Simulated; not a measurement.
According to the unnamed program at the PBE+D3(BJ) level (PAW), SnSe in the orthorhombic phase (Pnma; Sn on 4c, Se on 4c) relaxes to a = 11.512 Å, b = 4.174 Å, c = 4.371 Å. Its formation energy from the elements is -0.46 eV/atom, with no fitted shifts.

It is gapped at this level: 0.43 eV (indirect). Gap from PBE+D3(BJ) with spin–orbit coupling: 0.39 eV. Electrons at the band edge weigh 0.063, 0.13, 3.2 mₑ (principal values). The hole mass is 0.13, 0.24, 0.55 mₑ (principal values).

Measured, for comparison: gap (eV) 0.91 [compiled measured gap; temperature not stated; as given in Manish Kothakonda, Aaron D. Kaplan, Eric B. Isaacs et al., ACS Materials Au (2022), arXiv:2208.02841] against 0.43 (0.39 with spin–orbit coupling). The calculation is for a static lattice.

The PBE+D3(BJ) relaxation kept the symmetry of its start. The references are the lowest solids computed at this level, not always the standard phases. Scalar-relativistic: spin–orbit coupling is off unless named, which matters more the heavier the elements.

Potentials: the earlier of the program's two PAW sets.
